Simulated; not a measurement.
# The beryllium atom (singlet): density functionals in def2-SVP, part 2 of 2

Gaussian basis; def2-SVP, all electrons in the functionals, frozen cores in the correlation of double hybrids and RPA. Earlier steps stand in the parts before.

## (11) r2SCAN0 (unrestricted)

File in.yaml:

```yaml
crystal:
  periodic: [false, false, false]
  atoms:
    - {symbol: Be, position_ang: [0.000000, 0.000000, 0.000000]}
basis:
  gaussian: {orbitals: def2-SVP}
magnetization: {spin_polarized: true, initial_magnetization: 0}
hamiltonian: {xc: {name: r2SCAN0}}
```

The run is started by

```
dft run in.yaml --threads 1 --pin off --events-out ev --progress --plain --max-ram 2393MiB
```

Output, cut to the lines that bear on the results:

```text
Functional definition: r2SCAN0
  name "r2SCAN0"
  cite "Bursch, Neugebauer, Ehlert & Grimme, J. Chem. Phys. 156, 134105 (2022) doi:10.1063/5.0086040"
  cite "Furness, Kaplan, Ning, Perdew & Sun, J. Phys. Chem. Lett. 11, 8208 (2020) doi:10.1021/acs.jpclett.0c02405"
  cite "Furness, Kaplan, Ning, Perdew & Sun, J. Phys. Chem. Lett. 11, 9248 (2020) doi:10.1021/acs.jpclett.0c03077"
  parent r2scan
[...]
32 factors; integrals over basis functions are off by at most 7.9e-5 eV
[...]
mean field -398.14708647 eV, -14.6316355540 hartree, gradient 5.4e-7 eV, S^2 0.000000; 2 other end points of the search recorded, 0 dependent functions left out
reference -398.14709964 eV, -14.6316360379 hartree; 2, 2 occupied and 7, 7 virtual orbitals, 32 factors
Total energy: -398.14709964 eV, -14.6316360379 hartree
```

Wall time 0.57 s (1 thread of Arm Neoverse V2, shared host).

From the report: ⟨S²⟩ of the determinant 0.000 (pure singlet: 0.00).

## (12) BHLYP (unrestricted)

in.yaml, as its differences from that of step 11:

```diff
@@ -7,2 +7,2 @@
 magnetization: {spin_polarized: true, initial_magnetization: 0}
-hamiltonian: {xc: {name: r2SCAN0}}
+hamiltonian: {xc: {name: BHLYP}}
```

The command is unchanged.

Output:

```text
Functional definition: BHLYP
  name "BHLYP"
  cite "Becke, J. Chem. Phys. 98, 1372 (1993) doi:10.1063/1.464304"
  cite "Becke, Phys. Rev. A 38, 3098 (1988) doi:10.1103/PhysRevA.38.3098"
  cite "Lee, Yang & Parr, Phys. Rev. B 37, 785 (1988) doi:10.1103/PhysRevB.37.785"
  parameter a = 0.5
  exchange = (1 - a)*b88_x + a*exact_x
  correlation = lyp_c
32 factors; integrals over basis functions are off by at most 7.9e-5 eV
mean field evaluation 1: about -398.5239 eV, gradient 6.4e-2 eV
mean field evaluation 2: about -398.5239 eV, gradient 6.3e-2 eV
mean field evaluation 4: about -398.5240 eV, gradient 3.7e-3 eV
mean field evaluation 8: about -398.3710 eV, gradient 1.0e0 eV
mean field -398.52395428 eV, -14.6454851907 hartree, gradient 1.1e-5 eV, S^2 0.000000; 1 other end points of the search recorded, 0 dependent functions left out
reference -398.52405324 eV, -14.6454888273 hartree; 2, 2 occupied and 7, 7 virtual orbitals, 32 factors
Total energy: -398.52405324 eV, -14.6454888273 hartree
```

Wall time 0.12 s (1 thread of Arm Neoverse V2, shared host).

From the report: ⟨S²⟩ of the determinant 0.000 (pure singlet: 0.00).

## (13) CAM-B3LYP (unrestricted)

in.yaml, as its differences from that of step 12:

```diff
@@ -7,2 +7,2 @@
 magnetization: {spin_polarized: true, initial_magnetization: 0}
-hamiltonian: {xc: {name: BHLYP}}
+hamiltonian: {xc: {name: CAM-B3LYP}}
```

Same command.

Output, cut to the lines that bear on the results:

```text
Functional definition: CAM-B3LYP
  name "CAM-B3LYP"
  cite "Yanai, Tew & Handy, Chem. Phys. Lett. 393, 51 (2004) doi:10.1016/j.cplett.2004.06.011"
  cite "Iikura, Tsuneda, Yanai & Hirao, J. Chem. Phys. 115, 3540 (2001) doi:10.1063/1.1383587"
  cite "Becke, Phys. Rev. A 38, 3098 (1988) doi:10.1103/PhysRevA.38.3098"
  cite "Lee, Yang & Parr, Phys. Rev. B 37, 785 (1988) doi:10.1103/PhysRevB.37.785"
  cite "Vosko, Wilk & Nusair, Can. J. Phys. 58, 1200 (1980) doi:10.1139/p80-159"
[...]
  # Exact exchange under (alpha + beta erf(omega r))/r, Becke's under what is left of 1/r.
[...]
32 factors; integrals over basis functions are off by at most 7.9e-5 eV
23 factors; integrals over basis functions are off by at most 7.1e-5 eV
[...]
mean field -398.15293678 eV, -14.6318505488 hartree, gradient 5.7e-7 eV, S^2 0.000000; 2 other end points of the search recorded, 0 dependent functions left out
reference -398.15300774 eV, -14.6318531565 hartree; 2, 2 occupied and 7, 7 virtual orbitals, 32 factors
Total energy: -398.15300774 eV, -14.6318531565 hartree
```

Wall time 0.21 s (1 thread of Arm Neoverse V2, shared host).

From the report: ⟨S²⟩ of the determinant 0.000 (pure singlet: 0.00).

## (14) wB97X-V (unrestricted)

in.yaml, as its differences from that of step 13:

```diff
@@ -7,2 +7,2 @@
 magnetization: {spin_polarized: true, initial_magnetization: 0}
-hamiltonian: {xc: {name: CAM-B3LYP}}
+hamiltonian: {xc: {name: wB97X-V}}
```

The command is unchanged.

Output, cut to the lines that bear on the results:

```text
Functional definition: wB97X-V
  name "wB97X-V"
  cite "Mardirossian & Head-Gordon, Phys. Chem. Chem. Phys. 16, 9904 (2014) doi:10.1039/C3CP54374A"
  cite "Becke, J. Chem. Phys. 107, 8554 (1997) doi:10.1063/1.475007"
  cite "Vydrov & Van Voorhis, J. Chem. Phys. 133, 244103 (2010) doi:10.1063/1.3521275"
[...]
      + integral(e_c_pw_opposite_spin*poly(b97_u_opposite, cos0, cos1)) + vv10(b, c)
32 factors; integrals over basis functions are off by at most 7.9e-5 eV
20 factors; integrals over basis functions are off by at most 2.5e-4 eV
[...]
mean field -398.50228726 eV, -14.6446889421 hartree, gradient 4.9e-6 eV, S^2 0.000000; 1 other end points of the search recorded, 0 dependent functions left out
reference -398.50228600 eV, -14.6446888959 hartree; 2, 2 occupied and 7, 7 virtual orbitals, 32 factors
Total energy: -398.50228600 eV, -14.6446888959 hartree
```

Run time: 0.39 s. Hardware: 1 thread of Arm Neoverse V2, shared host.

From the report: ⟨S²⟩ of the determinant 0.000 (pure singlet: 0.00).

## (15) wB97M-V (unrestricted)

in.yaml, as its differences from that of step 14:

```diff
@@ -7,2 +7,3 @@
 magnetization: {spin_polarized: true, initial_magnetization: 0}
-hamiltonian: {xc: {name: wB97X-V}}
+hamiltonian: {xc: {name: wB97M-V}}
+output: {orbitals: {seedname: orbitals}}
```

Same command.

Output, cut to the lines that bear on the results:

```text
Functional definition: wB97M-V
  name "wB97M-V"
  cite "Mardirossian & Head-Gordon, J. Chem. Phys. 144, 214110 (2016) doi:10.1063/1.4952647"
  cite "Becke, J. Chem. Phys. 107, 8554 (1997) doi:10.1063/1.475007"
  cite "Vydrov & Van Voorhis, J. Chem. Phys. 133, 244103 (2010) doi:10.1063/1.3521275"
  # Of w^i u^j: cxij and so on, Table III.
[...]
  gx(w, u) = 1 - cx + cx01*u + cx10*w
  gss(w, u) = css00 + css04*u^4 + css10*w + css20*w^2 + css43*w^4*u^3
  gos(w, u) = cos00 + cos10*w + (cos20 + cos21*u)*w^2 + (cos60 + cos61*u)*w^6
[...]
      + integral(e_c_pw_mod_opposite_spin*gos(b97_w_opposite, b97_u_opposite)) + vv10(b, c)
32 factors; integrals over basis functions are off by at most 7.9e-5 eV
20 factors; integrals over basis functions are off by at most 2.5e-4 eV
[...]
mean field -398.43049994 eV, -14.6420508067 hartree, gradient 1.7e-6 eV, S^2 0.000000; 0 other end points of the search recorded, 0 dependent functions left out
reference -398.43053069 eV, -14.6420519369 hartree; 2, 2 occupied and 7, 7 virtual orbitals, 32 factors
Total energy: -398.43053069 eV, -14.6420519369 hartree
```

It took 0.45 s on 1 thread of Arm Neoverse V2, shared host.

From the report: ⟨S²⟩ of the determinant 0.000 (pure singlet: 0.00).

## (16) HSE06 (unrestricted)

in.yaml, as its differences from that of step 15:

```diff
@@ -7,3 +7,2 @@
 magnetization: {spin_polarized: true, initial_magnetization: 0}
-hamiltonian: {xc: {name: wB97M-V}}
-output: {orbitals: {seedname: orbitals}}
+hamiltonian: {xc: {name: HSE06}}
```

Launched as before.

Output, cut to the lines that bear on the results:

```text
Functional definition: HSE06
  name "HSE06"
  cite "Heyd, Scuseria & Ernzerhof, J. Chem. Phys. 118, 8207 (2003) doi:10.1063/1.1564060"
  cite "Krukau, Vydrov, Izmaylov & Scuseria, J. Chem. Phys. 125, 224106 (2006) doi:10.1063/1.2404663"
  cite "Heyd & Scuseria, J. Chem. Phys. 120, 7274 (2004) doi:10.1063/1.1668634"
  cite "Ernzerhof & Perdew, J. Chem. Phys. 109, 3313 (1998) doi:10.1063/1.476928"
  cite "Perdew, Burke & Ernzerhof, Phys. Rev. Lett. 77, 3865 (1996) doi:10.1103/PhysRevLett.77.3865"
  parent pbe
[...]
  # The whole range is PBE's own exchange, as in plane waves. The composition of these papers is wPBEh.
[...]
32 factors; integrals over basis functions are off by at most 7.9e-5 eV
14 factors; integrals over basis functions are off by at most 1.5e-5 eV
[...]
mean field -397.74578992 eV, -14.6168881778 hartree, gradient 3.1e-5 eV, S^2 0.000000; 1 other end points of the search recorded, 0 dependent functions left out
reference -397.74581480 eV, -14.6168890923 hartree; 2, 2 occupied and 7, 7 virtual orbitals, 32 factors
Total energy: -397.74581480 eV, -14.6168890923 hartree
```

It took 0.24 s on 1 thread of Arm Neoverse V2, shared host.

From the report: ⟨S²⟩ of the determinant 0.000 (pure singlet: 0.00).

## (17) B2PLYP (unrestricted)

in.yaml, as its differences from that of step 16:

```diff
@@ -7,2 +7,3 @@
 magnetization: {spin_polarized: true, initial_magnetization: 0}
-hamiltonian: {xc: {name: HSE06}}
+hamiltonian: {xc: {name: B2PLYP}}
+correlation: {electrons: outside_noble_gas}
```

Launched as before.

Output, cut to the lines that bear on the results:

```text
Functional definition: B2PLYP
  name "B2PLYP"
  cite "Grimme, J. Chem. Phys. 124, 034108 (2006) doi:10.1063/1.2148954"
  cite "Becke, Phys. Rev. A 38, 3098 (1988) doi:10.1103/PhysRevA.38.3098"
  cite "Lee, Yang & Parr, Phys. Rev. B 37, 785 (1988) doi:10.1103/PhysRevB.37.785"
[...]
32 factors; integrals over basis functions are off by at most 7.9e-5 eV
[...]
mean field -397.83173689 eV, -14.6200466708 hartree, gradient 1.2e-7 eV, S^2 0.000000; 2 other end points of the search recorded, 0 dependent functions left out
1 core orbitals not correlated: weight in the atoms' cores, before any rotation towards them, 1.000 or more for the frozen orbitals, at most 0.000 for the correlated occupied ones
reference -397.83183030 eV, -14.6200501036 hartree; 1, 1 occupied and 7, 7 virtual orbitals, 32 factors
second order -0.86856793 eV of doubles, -0.00000000 eV of singles
Total energy: -398.06634364 eV, -14.6286683099 hartree
```

It took 0.18 s on 1 thread of Arm Neoverse V2, shared host.

From the report: ⟨S²⟩ of the determinant 0.000 (pure singlet: 0.00).

## (18) PBE-QIDH (unrestricted)

in.yaml, as its differences from that of step 17:

```diff
@@ -7,3 +7,3 @@
 magnetization: {spin_polarized: true, initial_magnetization: 0}
-hamiltonian: {xc: {name: B2PLYP}}
+hamiltonian: {xc: {name: PBE-QIDH}}
 correlation: {electrons: outside_noble_gas}
```

The command is unchanged.

Output, cut to the lines that bear on the results:

```text
Functional definition: PBE-QIDH
  name "PBE-QIDH"
  cite "Brémond, Sancho-García, Pérez-Jiménez & Adamo, J. Chem. Phys. 141, 031101 (2014) doi:10.1063/1.4890314"
  cite "Perdew, Burke & Ernzerhof, Phys. Rev. Lett. 77, 3865 (1996) doi:10.1103/PhysRevLett.77.3865"
[...]
32 factors; integrals over basis functions are off by at most 7.9e-5 eV
[...]
mean field -397.34541012 eV, -14.6021744916 hartree, gradient 1.1e-7 eV, S^2 0.000000; 2 other end points of the search recorded, 0 dependent functions left out
1 core orbitals not correlated: weight in the atoms' cores, before any rotation towards them, 1.000 or more for the frozen orbitals, at most 0.000 for the correlated occupied ones
reference -397.34541787 eV, -14.6021747765 hartree; 1, 1 occupied and 7, 7 virtual orbitals, 32 factors
second order -0.74871328 eV of doubles, -0.00000000 eV of singles
Total energy: -397.59498897 eV, -14.6113463449 hartree
```

Run time: 0.21 s. Hardware: 1 thread of Arm Neoverse V2, shared host.

From the report: ⟨S²⟩ of the determinant 0.000 (pure singlet: 0.00).

## (19) RPA-PBE

File in.yaml:

```yaml
crystal:
  periodic: [false, false, false]
  atoms:
    - {symbol: Be, position_ang: [0.000000, 0.000000, 0.000000]}
basis:
  gaussian: {orbitals: def2-SVP}
magnetization: {spin_polarized: true, initial_magnetization: 0}
hamiltonian: {xc: {name: PBE}}
correlation: {method: rpa, electrons: outside_noble_gas}
```

Launched as before.

Output:

```text
Functional definition: PBE
  name "PBE"
  cite "Perdew, Burke & Ernzerhof, Phys. Rev. Lett. 77, 3865 (1996) doi:10.1103/PhysRevLett.77.3865"
  parent pbe
  parameter kappa = 0.804
  parameter beta = 0.06672455060314922
  exchange = pbe_x(kappa = kappa, mu = beta*pi^2/3)
  correlation = pbe_c(beta = beta)
32 factors; integrals over basis functions are off by at most 7.9e-5 eV
mean field evaluation 1: about -397.6060 eV, gradient 1.3e-1 eV
mean field evaluation 2: about -397.6060 eV, gradient 1.4e-1 eV
mean field evaluation 4: about -397.6065 eV, gradient 2.7e-4 eV
mean field evaluation 8: about -396.6285 eV, gradient 3.4e0 eV
mean field evaluation 16: about -397.5825 eV, gradient 3.8e-1 eV
mean field -397.60651535 eV, -14.6117699319 hartree, gradient 5.9e-6 eV, S^2 0.000000; 2 other end points of the search recorded, 0 dependent functions left out
1 core orbitals not correlated: weight in the atoms' cores, before any rotation towards them, 1.000 or more for the frozen orbitals, at most 0.000 for the correlated occupied ones
reference -396.00544363 eV, -14.5529316314 hartree; 1, 1 occupied and 7, 7 virtual orbitals, 32 factors
Total energy: -397.85754250 eV, -14.6209950093 hartree
```

Wall time 0.18 s (1 thread of Arm Neoverse V2, shared host).

From the report: ⟨S²⟩ of the determinant 0.000 (pure singlet: 0.00).

## (20) Side by side

```
functional  energy (eV)   ⟨S²⟩    time
     SPW92    -392.5955  0.000  0.09 s
       PBE    -397.6065  0.000  0.15 s
      BLYP    -398.4532  0.000  0.12 s
    revPBE    -398.5421  0.000  0.15 s
    r2SCAN    -398.1058  0.000  0.57 s
    B97M-V    -399.1515  0.000  0.36 s
      PBE0    -397.7910  0.000  0.15 s
     B3LYP    -398.7814  0.000  0.15 s
   r2SCANh    -398.1222  0.000  0.57 s
   r2SCAN0    -398.1471  0.000  0.57 s
     BHLYP    -398.5241  0.000  0.12 s
 CAM-B3LYP    -398.1530  0.000  0.21 s
   wB97X-V    -398.5023  0.000  0.39 s
   wB97M-V    -398.4305  0.000  0.45 s
     HSE06    -397.7458  0.000  0.24 s
    B2PLYP    -398.0663  0.000  0.18 s
  PBE-QIDH    -397.5950  0.000  0.21 s
   RPA-PBE    -397.8575  0.000  0.18 s
```

Orbital levels of the runs that wrote orbitals: PBE HOMO -5.57, LUMO -2.06 eV; PBE0 HOMO -6.44, LUMO -1.23 eV; wB97M-V HOMO -8.20, LUMO 0.64 eV.

## (21) Summary of results

This closing draws on all 2 parts.

| quantity | value |
| --- | --- |
| spread of total energies | 6.6 eV |
| quickest, slowest | SPW92 0.09 s, r2SCAN 0.57 s |

**Reading.** Total energies of different functionals can't be ranked; only differences within one functional count. These atomic energies are the zero for atomisation energies at the same level.
